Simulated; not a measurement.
Question: Ta (bcc (W type), Im-3m) is relaxed with the unnamed program at the PBE level (PAW). What lattice parameters of the conventional cell result?

Answer: a = 3.319 Å.

Measured, for comparison: a (Å) 3.299 [static lattice; 0 K; as given in Daniel Mejia-Rodriguez, S. B. Trickey, Physical review. B. (2018), arXiv:1807.09216] against 3.319. The calculation is for a static lattice.

The PBE relaxation kept the symmetry of its start. No spin polarisation was allowed. Scalar-relativistic: spin–orbit coupling is off unless named, which matters more the heavier the elements.

Potentials: the earlier of the program's two PAW sets.
